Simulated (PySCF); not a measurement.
**From one method to the next for LiS⁺**

What do other methods print for LiS⁺?

The runs use PySCF 2.14.0; each script names its method and basis.

1 further run of the same task is left out (it didn't finish).

### Step 1. Where the work starts

LiS⁺: 2 atoms, charge 1, spin multiplicity 1.

Bond lengths: Li1–S2 2.204 Å.

### Step 2. The run that the others are compared with

input.py

```python
from pyscf import gto, dft

mol = gto.M(
    atom='Li 0 0 0; S 0 0 2.204',
    basis='pcseg-1',
    charge=1,
    spin=0,
    verbose=4,
)
mf = dft.UKS(mol, xc='mn15l')
mf.kernel()
mf.dip_moment()
print('orbital energies (hartree):', [e[max(0, n-3):n+3].round(4) for e, n in zip(mf.mo_energy, mol.nelec)])
```

Launch:

```sh
> python input.py
```

Standard output:

```text
PySCF version 2.14.0

[INPUT] verbose = 4
[INPUT] num. atoms = 2
[INPUT] num. electrons = 18
[INPUT] charge = 1
[INPUT] spin (= nelec alpha-beta = 2S) = 0
[INPUT] symmetry False subgroup None
[INPUT] Mole.unit = angstrom
[INPUT] Symbol           X                Y                Z      unit          X                Y                Z       unit  Magmom
[INPUT]  1 Li     0.000000000000   0.000000000000   0.000000000000 AA    0.000000000000   0.000000000000   0.000000000000 Bohr   0.0
[INPUT]  2 S      0.000000000000   0.000000000000   2.204000000000 AA    0.000000000000   0.000000000000   4.164956378541 Bohr   0.0

nuclear repulsion = 11.5247305463521
number of shells = 5
number of NR pGTOs = 61
number of NR cGTOs = 27
basis = pcseg-1
ecp = {}

******** <class 'pyscf.dft.uks.UKS'> ********
method = UKS
initial guess = minao
damping factor = 0
level_shift factor = 0
DIIS = <class 'pyscf.scf.diis.CDIIS'>
diis_start_cycle = 1
diis_space = 8
diis_damp = 0
SCF conv_tol = 1e-09
SCF conv_tol_grad = None
SCF max_cycles = 50
direct_scf = True
direct_scf_tol = 1e-13
number electrons alpha = 9  beta = 9
XC library pyscf.dft.libxc version 7.0.0
    S. Lehtola, C. Steigemann, M. J.T. Oliveira, and M. A.L. Marques.,  SoftwareX 7, 1–5 (2018)
XC functionals = mn15l
    H. S. Yu, X. He, and D. G. Truhlar.,  J. Chem. Theory Comput. 12, 1280-1293 (2016)
    H. S. Yu, X. He, and D. G. Truhlar.,  J. Chem. Theory Comput. 12, 1280-1293 (2016)
radial grids:
    Treutler-Ahlrichs [JCP 102, 346 (1995); DOI:10.1063/1.469408] (M4) radial grids

becke partition: Becke, JCP 88, 2547 (1988); DOI:10.1063/1.454033
pruning grids: <function nwchem_prune>
grids dens level: 3
symmetrized grids: False
atomic radii adjust function: <function treutler_atomic_radii_adjust>
small_rho_cutoff = 0
Set gradient conv threshold to 3.16228e-05
tot grids = 32608
init E= -405.548837674211

[... the frontier-level lines of each cycle are left out ...]

cycle= 1 E= -405.295339682542  delta_E= 0.253  |g|= 0.12  |ddm|= 1.07
cycle= 2 E= -405.314769878769  delta_E= -0.0194  |g|= 0.062  |ddm|= 0.475
cycle= 3 E= -405.317968365013  delta_E= -0.0032  |g|= 0.0162  |ddm|= 0.146
cycle= 4 E= -405.318336037986  delta_E= -0.000368  |g|= 0.00177  |ddm|= 0.0539
cycle= 5 E= -405.318341114907  delta_E= -5.08e-06  |g|= 0.000753  |ddm|= 0.00619
cycle= 6 E= -405.318342084109  delta_E= -9.69e-07  |g|= 0.000193  |ddm|= 0.00246
cycle= 7 E= -405.318342263183  delta_E= -1.79e-07  |g|= 1.66e-05  |ddm|= 0.00177
cycle= 8 E= -405.318342264652  delta_E= -1.47e-09  |g|= 6.26e-06  |ddm|= 0.000158
cycle= 9 E= -405.318342264942  delta_E= -2.9e-10  |g|= 6.22e-06  |ddm|= 4.35e-05
Extra cycle  E= -405.318342265215  delta_E= -2.73e-10  |g|= 6.21e-06  |ddm|= 4.11e-05
converged SCF energy = -405.318342265215  <S^2> = 1.0126827  2S+1 = 2.2473831

WARN: System has nonzero charge 1; the dipole moment is origin-dependent.
Location of origin: [0. 0. 0.]

Dipole moment(X, Y, Z, Debye):  0.00000,  0.00000,  1.62567
orbital energies (hartree): [array([-0.8813, -0.5176, -0.5112, -0.4204, -0.2263, -0.1708]), array([-0.8813, -0.5176, -0.5112, -0.4204, -0.2263, -0.1708])]
```

It took 2.6 s on 1 thread, shared host.

It gives: E(SCF) = -405.318342 Eh, 9 cycles, ⟨S²⟩ = 1.013.

⟨S²⟩ = 1.01 against 0.00 for a pure state: the determinant is spin-contaminated. The bond length is a typed value, not an optimised one. The dipole of an ion depends on the origin.

### Step 3. MP2 (UHF)

Variant 1 changes step after the SCF: none → mp2; SCF type: UKS → UHF; functional: mn15l → none (Hartree–Fock).

Changes to input.py since step 2:

```diff
@@ -1,2 +1,2 @@
-from pyscf import gto, dft
+from pyscf import gto, scf, mp
 
@@ -9,4 +9,5 @@
 )
-mf = dft.UKS(mol, xc='mn15l')
+mf = scf.UHF(mol)
 mf.kernel()
+mp.MP2(mf).kernel()
 mf.dip_moment()
```

Launch:

```sh
> python input.py
```

Standard output:

```text
PySCF version 2.14.0

[INPUT] verbose = 4
[INPUT] num. atoms = 2
[INPUT] num. electrons = 18
[INPUT] charge = 1
[INPUT] spin (= nelec alpha-beta = 2S) = 0
[INPUT] symmetry False subgroup None
[INPUT] Mole.unit = angstrom
[INPUT] Symbol           X                Y                Z      unit          X                Y                Z       unit  Magmom
[INPUT]  1 Li     0.000000000000   0.000000000000   0.000000000000 AA    0.000000000000   0.000000000000   0.000000000000 Bohr   0.0
[INPUT]  2 S      0.000000000000   0.000000000000   2.204000000000 AA    0.000000000000   0.000000000000   4.164956378541 Bohr   0.0

nuclear repulsion = 11.5247305463521
number of shells = 5
number of NR pGTOs = 61
number of NR cGTOs = 27
basis = pcseg-1
ecp = {}

******** <class 'pyscf.scf.uhf.UHF'> ********
method = UHF
initial guess = minao
damping factor = 0
level_shift factor = 0
DIIS = <class 'pyscf.scf.diis.CDIIS'>
diis_start_cycle = 1
diis_space = 8
diis_damp = 0
SCF conv_tol = 1e-09
SCF conv_tol_grad = None
SCF max_cycles = 50
direct_scf = True
direct_scf_tol = 1e-13
number electrons alpha = 9  beta = 9
Set gradient conv threshold to 3.16228e-05
init E= -404.666233878284
[... the frontier-level lines of each cycle are left out ...]

cycle= 1 E= -404.621887491473  delta_E= 0.0443  |g|= 0.155  |ddm|= 1.03
cycle= 2 E= -404.652370492777  delta_E= -0.0305  |g|= 0.0608  |ddm|= 0.344
cycle= 3 E= -404.661969726448  delta_E= -0.0096  |g|= 0.0498  |ddm|= 0.134
cycle= 4 E= -404.673661815967  delta_E= -0.0117  |g|= 0.0445  |ddm|= 0.159
cycle= 5 E= -404.692649662515  delta_E= -0.019  |g|= 0.0332  |ddm|= 0.524
cycle= 6 E= -404.690359001267  delta_E= 0.00229  |g|= 0.023  |ddm|= 0.223
cycle= 7 E= -404.693439080296  delta_E= -0.00308  |g|= 0.0132  |ddm|= 0.239
cycle= 8 E= -404.693721118303  delta_E= -0.000282  |g|= 0.00322  |ddm|= 0.0329
cycle= 9 E= -404.693747839823  delta_E= -2.67e-05  |g|= 0.000375  |ddm|= 0.0175
cycle= 10 E= -404.693748160795  delta_E= -3.21e-07  |g|= 3.51e-05  |ddm|= 0.00143
cycle= 11 E= -404.693748167295  delta_E= -6.5e-09  |g|= 1.07e-05  |ddm|= 0.000241
cycle= 12 E= -404.69374816746  delta_E= -1.65e-10  |g|= 1.48e-06  |ddm|= 2.92e-05
Extra cycle  E= -404.693748167463  delta_E= -2.33e-12  |g|= 5.89e-07  |ddm|= 2.32e-06
converged SCF energy = -404.693748167463  <S^2> = 1.0180904  2S+1 = 2.2521904

******** <class 'pyscf.mp.ump2.UMP2'> ********
nocc = (np.int64(9), np.int64(9)), nmo = (27, 27)
E(UMP2) = -404.776486107346  E_corr = -0.0827379398833173
E(SCS-UMP2) = -404.777570015332  E_corr = -0.0838218478689158
E_corr(same-spin) = -0.017842707681998
E_corr(oppo-spin) = -0.0648952322013193

WARN: System has nonzero charge 1; the dipole moment is origin-dependent.
Location of origin: [0. 0. 0.]

Dipole moment(X, Y, Z, Debye): -0.00000,  0.00000,  1.61003
orbital energies (hartree): [array([-1.119 , -0.6903, -0.6498, -0.2344, -0.1585, -0.1026]), array([-1.119 , -0.6903, -0.6498, -0.2344, -0.1585, -0.1026])]
```

Wall time 0.91 s (1 thread, shared host).

Result: E(SCF) = -404.693748 Eh, 12 cycles, E(MP2) − E(SCF) = -0.08274 Eh, ⟨S²⟩ = 1.018.

⟨S²⟩ = 1.02 against 0.00 for a pure state: the determinant is spin-contaminated.

### Step 4. M06l

Variant 2 changes functional: mn15l → m06l.

Changes to input.py since step 2:

```diff
@@ -9,3 +9,3 @@
 )
-mf = dft.UKS(mol, xc='mn15l')
+mf = dft.UKS(mol, xc='m06l')
 mf.kernel()
```

Launch:

```sh
> python input.py
```

Standard output:

```text
PySCF version 2.14.0

[INPUT] verbose = 4
[INPUT] num. atoms = 2
[INPUT] num. electrons = 18
[INPUT] charge = 1
[INPUT] spin (= nelec alpha-beta = 2S) = 0
[INPUT] symmetry False subgroup None
[INPUT] Mole.unit = angstrom
[INPUT] Symbol           X                Y                Z      unit          X                Y                Z       unit  Magmom
[INPUT]  1 Li     0.000000000000   0.000000000000   0.000000000000 AA    0.000000000000   0.000000000000   0.000000000000 Bohr   0.0
[INPUT]  2 S      0.000000000000   0.000000000000   2.204000000000 AA    0.000000000000   0.000000000000   4.164956378541 Bohr   0.0

nuclear repulsion = 11.5247305463521
number of shells = 5
number of NR pGTOs = 61
number of NR cGTOs = 27
basis = pcseg-1
ecp = {}

******** <class 'pyscf.dft.uks.UKS'> ********
method = UKS
initial guess = minao
damping factor = 0
level_shift factor = 0
DIIS = <class 'pyscf.scf.diis.CDIIS'>
diis_start_cycle = 1
diis_space = 8
diis_damp = 0
SCF conv_tol = 1e-09
SCF conv_tol_grad = None
SCF max_cycles = 50
direct_scf = True
direct_scf_tol = 1e-13
number electrons alpha = 9  beta = 9
XC library pyscf.dft.libxc version 7.0.0
    S. Lehtola, C. Steigemann, M. J.T. Oliveira, and M. A.L. Marques.,  SoftwareX 7, 1–5 (2018)
XC functionals = m06l
    Y. Zhao and D. G. Truhlar.,  J. Chem. Phys. 125, 194101 (2006)
    Y. Zhao and D. G. Truhlar.,  J. Chem. Phys. 125, 194101 (2006)
    Y. Zhao and D. G. Truhlar.,  Theor. Chem. Acc. 120, 215 (2008)
radial grids:
    Treutler-Ahlrichs [JCP 102, 346 (1995); DOI:10.1063/1.469408] (M4) radial grids

becke partition: Becke, JCP 88, 2547 (1988); DOI:10.1063/1.454033
pruning grids: <function nwchem_prune>
grids dens level: 3
symmetrized grids: False
atomic radii adjust function: <function treutler_atomic_radii_adjust>
small_rho_cutoff = 0
Set gradient conv threshold to 3.16228e-05
tot grids = 32608
init E= -405.58254254256

[... the frontier-level lines of each cycle are left out ...]

cycle= 1 E= -405.313694586478  delta_E= 0.269  |g|= 0.0705  |ddm|= 1.06
cycle= 2 E= -405.322102979046  delta_E= -0.00841  |g|= 0.0887  |ddm|= 1.62
cycle= 3 E= -405.360426254581  delta_E= -0.0383  |g|= 0.0518  |ddm|= 0.817
cycle= 4 E= -405.361901661806  delta_E= -0.00148  |g|= 0.0381  |ddm|= 0.0449
cycle= 5 E= -405.363384478349  delta_E= -0.00148  |g|= 0.00432  |ddm|= 0.071
cycle= 6 E= -405.363415627637  delta_E= -3.11e-05  |g|= 0.00167  |ddm|= 0.0144
cycle= 7 E= -405.363419488459  delta_E= -3.86e-06  |g|= 0.000714  |ddm|= 0.00481
cycle= 8 E= -405.363420198263  delta_E= -7.1e-07  |g|= 0.000185  |ddm|= 0.00197
cycle= 9 E= -405.363420320638  delta_E= -1.22e-07  |g|= 9.94e-05  |ddm|= 0.00107
cycle= 10 E= -405.363420393324  delta_E= -7.27e-08  |g|= 9.84e-05  |ddm|= 0.000732
cycle= 11 E= -405.363418785854  delta_E= 1.61e-06  |g|= 9.21e-05  |ddm|= 0.0169
cycle= 12 E= -405.363406970676  delta_E= 1.18e-05  |g|= 0.00158  |ddm|= 0.182
cycle= 13 E= -405.363408265912  delta_E= -1.3e-06  |g|= 0.00129  |ddm|= 0.0227
cycle= 14 E= -405.363407896198  delta_E= 3.7e-07  |g|= 0.00139  |ddm|= 0.00465
cycle= 15 E= -405.363408264871  delta_E= -3.69e-07  |g|= 0.00135  |ddm|= 0.0109
cycle= 16 E= -405.36341014625  delta_E= -1.88e-06  |g|= 0.000154  |ddm|= 0.0037
cycle= 17 E= -405.36340877251  delta_E= 1.37e-06  |g|= 0.000584  |ddm|= 0.0602
cycle= 18 E= -405.363408853632  delta_E= -8.11e-08  |g|= 0.000453  |ddm|= 0.00648
cycle= 19 E= -405.363408923519  delta_E= -6.99e-08  |g|= 0.000128  |ddm|= 0.0251
cycle= 20 E= -405.363408929461  delta_E= -5.94e-09  |g|= 1.25e-05  |ddm|= 0.0091
cycle= 21 E= -405.363408929434  delta_E= 2.67e-11  |g|= 2.54e-06  |ddm|= 0.00106
Extra cycle  E= -405.36340892944  delta_E= -5.4e-12  |g|= 6.17e-07  |ddm|= 4.27e-06
converged SCF energy = -405.36340892944  <S^2> = 1.007345  2S+1 = 2.2426279

WARN: System has nonzero charge 1; the dipole moment is origin-dependent.
Location of origin: [0. 0. 0.]

Dipole moment(X, Y, Z, Debye):  0.00000,  0.00000,  1.70405
orbital energies (hartree): [array([-0.8756, -0.5132, -0.496 , -0.4403, -0.2285, -0.1599]), array([-0.8756, -0.5132, -0.496 , -0.4403, -0.2285, -0.1599])]
```

Wall time 3.7 s (1 thread, shared host).

Outcome: E(SCF) = -405.363409 Eh, ⟨S²⟩ = 1.007.

(Part 1 of 2 ends here.)
